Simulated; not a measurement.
# SiN (quartet): one geometry, many settings at distance Si1–N2 = 2.257 Å, part 2 of 2

Gaussian basis; the settings change from run to run. The steps go on from the part before.

### Step 7. NEVPT4(SD)(5,5)/6-31G

The input, in.yaml:

```yaml
crystal:
  periodic: [false, false, false]
  atoms:
    - {symbol: Si, position_ang: [0.000000, 0.000000, 0.000000]}
    - {symbol: N, position_ang: [0.000000, 0.000000, 2.257000]}
basis:
  gaussian: {orbitals: 6-31G}
magnetization: {spin_polarized: false, initial_magnetization: 3}
hamiltonian: {pseudopotentials: {relativity: none}}
correlation: {method: fic_nevpt4_sd, electrons: outside_noble_gas, active_space: {window: {electrons: 5, orbitals: 5}, states: [{multiplicity: 4, weights: [1, 0.5, 0.5]}]}}
```

On the command line:

```console
dft run in.yaml --threads 1 --pin off --events-out ev --progress --plain --max-ram 2393MiB
```

The program printed, shortened:

```text
Functional definition: HF
  name "HF"
  cite "Fock, Z. Phys. 61, 126 (1930) doi:10.1007/BF01340294"
  parent pbe
[...]
454 factors; integrals over basis functions are off by at most 3.3e-8 eV
[...]
mean field -9338.27452947 eV, -343.1752592481 hartree, gradient 3.9e-6 eV, S^2 3.750000; 13 other end points of the search recorded, 0 dependent functions left out
reference -9338.27452947 eV, -343.1752592481 hartree; 12, 9 occupied and 10, 13 virtual orbitals, 454 factors
state -9338.97061969 eV, -343.2008400919 hartree
state -9337.84144831 eV, -343.1593438089 hartree
state -9337.84144831 eV, -343.1593438089 hartree
state -9338.97061969 eV, -343.2008400919 hartree; corrected -9341.01185846 eV, -343.2758542331 hartree
state -9337.84144831 eV, -343.1593438089 hartree; corrected -9339.89901808 eV, -343.2349581034 hartree
state -9337.84144831 eV, -343.1593438089 hartree; corrected -9339.89901808 eV, -343.2349581034 hartree
state -9338.25005464 eV, -343.1743598147 hartree
state -9338.23541037 eV, -343.1738216477 hartree
state -9337.74738738 eV, -343.1558871338 hartree
state -9338.25005464 eV, -343.1743598147 hartree; corrected -9341.26278844 eV, -343.2850757399 hartree
state -9338.23541037 eV, -343.1738216477 hartree; corrected -9341.26370716 eV, -343.2851095021 hartree
state -9337.74738738 eV, -343.1558871338 hartree; corrected -9341.31116475 eV, -343.2868535366 hartree
state -9338.25005464 eV, -343.1743598147 hartree; corrected -9341.26278844 eV, -343.2850757399 hartree
state -9338.23541037 eV, -343.1738216477 hartree; corrected -9341.26370716 eV, -343.2851095021 hartree
state -9337.74738738 eV, -343.1558871338 hartree; corrected -9341.31116475 eV, -343.2868535366 hartree
WARN: the results are in doubt because another end's mean lies 0.285 eV lower, and its corrected mean 0.820 eV higher
Total energy: -9341.27511220 eV, -343.2855286296 hartree
In doubt: another end's mean lies 0.285 eV lower, and its corrected mean 0.820 eV higher
```

Wall time 1.6 s (1 thread of Arm Neoverse V1, shared host).

From the report: 4 determinants; active occupations (of the averaged states) 1.75, 1.07, 1.07, 0.68, 0.43. The program marks this result as in doubt; its last lines say why.

### Step 8. MRCISD+Q(relaxed)(15,9)/STO-3G

The input, in.yaml:

```yaml
crystal:
  periodic: [false, false, false]
  atoms:
    - {symbol: Si, position_ang: [0.000000, 0.000000, 0.000000]}
    - {symbol: N, position_ang: [0.000000, 0.000000, 2.257000]}
basis:
  gaussian: {orbitals: STO-3G}
magnetization: {spin_polarized: false, initial_magnetization: 3}
correlation: {method: fic_mrcisd_q_relaxed, electrons: all, active_space: {window: {electrons: 15, orbitals: 9}}}
accuracy: high
```

Launched as before.

The program printed, shortened:

```text
Functional definition: HF
  name "HF"
  cite "Fock, Z. Phys. 61, 126 (1930) doi:10.1007/BF01340294"
  parent pbe
[...]
220 factors; integrals over basis functions are off by at most 9.1e-9 eV
[...]
mean field -9229.14696307 eV, -339.1648951524 hartree, gradient 1.6e-8 eV, S^2 3.750000; 8 other end points of the search recorded, 0 dependent functions left out
reference -9229.14696307 eV, -339.1648951524 hartree; 12, 9 occupied and 2, 5 virtual orbitals, 220 factors
state -9229.15059893 eV, -339.1650287677 hartree
contracted CI cycle   1: correlation 0.00000000 eV, 0.0000000000 hartree, residual 6.94e0 eV
contracted CI cycle   2: correlation -1.64258374 eV, -0.0603638390 hartree, residual 3.56e0 eV
contracted CI cycle   3: correlation -1.83683537 eV, -0.0675024547 hartree, residual 9.44e-1 eV
contracted CI cycle   4: correlation -1.85792299 eV, -0.0682774104 hartree, residual 3.73e-1 eV
[...]
contracted CI cycle   8: correlation -1.86201499 eV, -0.0684277888 hartree, residual 7.72e-3 eV
contracted CI cycle   9: correlation -1.86201621 eV, -0.0684278335 hartree, residual 3.41e-3 eV
contracted CI cycle  10: correlation -1.86201638 eV, -0.0684278397 hartree, residual 1.79e-3 eV
contracted CI cycle  11: correlation -1.86201642 eV, -0.0684278415 hartree, residual 7.01e-4 eV
contracted CI cycle  12: correlation -1.86201643 eV, -0.0684278418 hartree, residual 2.63e-4 eV
contracted CI cycle  13: correlation -1.86201643 eV, -0.0684278418 hartree, residual 1.16e-4 eV
contracted CI cycle  14: correlation -1.86201643 eV, -0.0684278418 hartree, residual 2.92e-5 eV
contracted CI cycle  15: correlation -1.86201643 eV, -0.0684278418 hartree, residual 9.41e-6 eV
contracted CI cycle  16: correlation -1.86201643 eV, -0.0684278418 hartree, residual 2.87e-6 eV
state -9229.15059893 eV, -339.1650287677 hartree; corrected -9231.27637591 eV, -339.2431496310 hartree
WARN: 4 active orbitals are nearly empty or full. The corrections depend on them more than the energy does, and are more stable in an active space without them
Total energy: -9231.27637591 eV, -339.2431496310 hartree
```

It took 3.7 s on 1 thread of Arm Neoverse V1, shared host; peak memory 0.32 GiB.

From the report: 18 determinants; active occupations 2.00, 2.00, 2.00, 2.00, 2.00, 2.00, 1.00, 1.00, 1.00. 

### Step 9. CCSDT(Q) on UHF/STO-3G

The input, in.yaml:

```yaml
crystal:
  periodic: [false, false, false]
  atoms:
    - {symbol: Si, position_ang: [0.000000, 0.000000, 0.000000]}
    - {symbol: N, position_ang: [0.000000, 0.000000, 2.257000]}
basis:
  gaussian: {orbitals: STO-3G}
magnetization: {spin_polarized: true, initial_magnetization: 3}
correlation: {method: ccsdt_q, electrons: all, diis_vectors: 1}
```

The command is unchanged.

The program printed, shortened:

```text
Functional definition: HF
  name "HF"
  cite "Fock, Z. Phys. 61, 126 (1930) doi:10.1007/BF01340294"
  parent pbe
[...]
215 factors; integrals over basis functions are off by at most 2.4e-8 eV
[...]
mean field -9229.62317740 eV, -339.1823957063 hartree, gradient 9.9e-7 eV, S^2 4.136161; 17 other end points of the search recorded, 0 dependent functions left out
determinant -9229.62317740 eV, -339.1823957063 hartree, with singles and doubles -9231.03505545 eV, -339.2342812676 hartree
determinant -9228.87872079 eV, -339.1550374303 hartree, with singles and doubles -9230.00892601 eV, -339.1965717059 hartree
determinant -9227.69118424 eV, -339.1113962673 hartree, with singles and doubles -9229.49987738 eV, -339.1778645140 hartree
determinant -9227.45626865 eV, -339.1027632784 hartree, with singles and doubles -9228.78541810 eV, -339.1516086198 hartree
[...]
determinant -9227.05742917 eV, -339.0881061977 hartree, with singles and doubles -9229.57050192 eV, -339.1804599180 hartree
determinant -9226.91976074 eV, -339.0830469764 hartree, with singles and doubles -9228.55955480 eV, -339.1433082965 hartree
determinant -9226.91350356 eV, -339.0828170291 hartree, with singles and doubles -9227.38462614 eV, -339.1001304649 hartree
determinant -9226.65870329 eV, -339.0734532919 hartree, with singles and doubles -9228.70098911 eV, -339.1485059115 hartree
determinant -9226.23874462 eV, -339.0580200955 hartree, with singles and doubles -9227.26354471 eV, -339.0956808043 hartree
reference -9229.62317740 eV, -339.1823957063 hartree; 12, 9 occupied and 2, 5 virtual orbitals, 215 factors
second order -0.55496430 eV of doubles, -0.00000000 eV of singles
cycle   1  -0.79014499 eV  change   -2.4e-1 eV  update   7.0e-2
[...]
cycle  58  -1.47972933 eV  change   -2.4e-7 eV  update   2.6e-7
perturbative correction -0.00094703 eV, -0.0000348028 hartree
Total energy: -9231.10385377 eV, -339.2368095591 hartree
```

Wall time 5 s (1 thread of Arm Neoverse V1, shared host).

From the report: ⟨S²⟩ of the determinant 4.136 (pure quartet: 3.75); correlation -1.4807 eV; T1 0.041; largest double amplitude 0.24.

### Step 10. CCSDT(Q) on UHF/6-31G

The input, in.yaml:

```yaml
crystal:
  periodic: [false, false, false]
  atoms:
    - {symbol: Si, position_ang: [0.000000, 0.000000, 0.000000]}
    - {symbol: N, position_ang: [0.000000, 0.000000, 2.257000]}
basis:
  gaussian: {orbitals: 6-31G, point_charges: [{charge: -1.00, position_ang: [4.881, -0.122, 0.506]}]}
magnetization: {spin_polarized: true, initial_magnetization: 3}
correlation: {method: ccsdt_q, electrons: all}
```

The command is unchanged.

The program printed, shortened:

```text
Functional definition: HF
  name "HF"
  cite "Fock, Z. Phys. 61, 126 (1930) doi:10.1007/BF01340294"
  parent pbe
[...]
454 factors; integrals over basis functions are off by at most 3.3e-8 eV
[...]
mean field -9338.85066944 eV, -343.1964320016 hartree, gradient 4.1e-6 eV, S^2 4.087130; 24 other end points of the search recorded, 0 dependent functions left out
determinant -9338.85066944 eV, -343.1964320016 hartree, with singles and doubles -9341.71346103 eV, -343.3016376521 hartree
determinant -9338.68316021 eV, -343.1902761508 hartree, with singles and doubles -9341.55442610 eV, -343.2957932263 hartree
determinant -9338.43987131 eV, -343.1813354489 hartree, with singles and doubles -9340.94640569 eV, -343.2734488884 hartree
determinant -9338.43795876 eV, -343.1812651637 hartree, with singles and doubles -9340.96114591 eV, -343.2739905814 hartree
[...]
determinant -9337.26973201 eV, -343.1383336227 hartree, with singles and doubles -9340.75729256 eV, -343.2664991091 hartree
determinant -9336.83197536 eV, -343.1222463623 hartree, with singles and doubles -9338.89710583 eV, -343.1981385074 hartree
determinant -9336.65705775 eV, -343.1158182587 hartree, with singles and doubles -9338.73570958 eV, -343.1922073046 hartree
determinant -9338.85066944 eV, -343.1964320016 hartree, with singles and doubles -9341.73441963 eV, -343.3024078663 hartree
determinant -9338.68316021 eV, -343.1902761508 hartree, with singles and doubles -9341.57449942 eV, -343.2965309071 hartree
reference -9338.85066944 eV, -343.1964320016 hartree; 12, 9 occupied and 10, 13 virtual orbitals, 454 factors
second order -1.98520994 eV of doubles, -0.00000000 eV of singles
cycle   1  -2.35236081 eV  change   -3.7e-1 eV  update   8.1e-2
[...]
cycle  40  -2.98115658 eV  change   -8.8e-7 eV  update   2.2e-6
perturbative correction -0.00918916 eV, -0.0003376954 hartree
Total energy: -9341.84101518 eV, -343.3063251806 hartree
```

Wall time 19 s (1 thread of Arm Neoverse V1, shared host); peak memory 0.26 GiB.

From the report: ⟨S²⟩ of the determinant 4.087 (pure quartet: 3.75); correlation -2.9903 eV; T1 0.043; largest double amplitude 0.15.

### Step 11. The runs in one table

Where basis and cores are those of an earlier FCI/6-31G run (-9341.5167 eV), and the state is the same kind, the miss against it is given. † marks a result that the program doubts.

```tsv
level	correlated	functions	energy (eV)	from FCI (meV)	time
MRCISD+Q(relaxed)(5,4)/6-31G †	all	22	-9341.6645		1.3 s
MRCISD+Q(relaxed)(7,5)/6-31G*	valence	34	-9344.2496		1.7 s
CASSCF(5,4)/6-31G		22	-9338.2744	3242.3	0.66 s
CASSCF(5,5)/def2-SVP		32	-9336.1332		1.5 s
BCCD on ROHF/def2-SVP	outside noble gas	32	-9340.5594		3.5 s
NEVPT4(SD)(5,5)/6-31G (mean of several states) †	outside noble gas	22	-9341.2751		1.6 s
MRCISD+Q(relaxed)(15,9)/STO-3G †	all	14	-9231.2764		3.7 s
CCSDT(Q) on UHF/STO-3G	all	14	-9231.1039		5 s
CCSDT(Q) on UHF/6-31G (beside a point charge)	all	22	-9341.8410		19 s
```

### Step 12. Results

The summary covers parts 1 to 2.

| quantity | value |
| --- | --- |
| runs | 9 |
| quickest | CASSCF(5,4)/6-31G, 0.66 s |
| slowest | CCSDT(Q) on UHF/6-31G (beside a point charge), 19 s |

What this shows: Total energies in different bases, with other cores or another treatment of relativity can't be set against each other. CCSDT(Q) on UHF/6-31G (beside a point charge) took 28 times as long as CASSCF(5,4)/6-31G; the jobs differ in more than the method. Hartree-Fock, CASSCF and CASCI lack dynamic correlation by design.
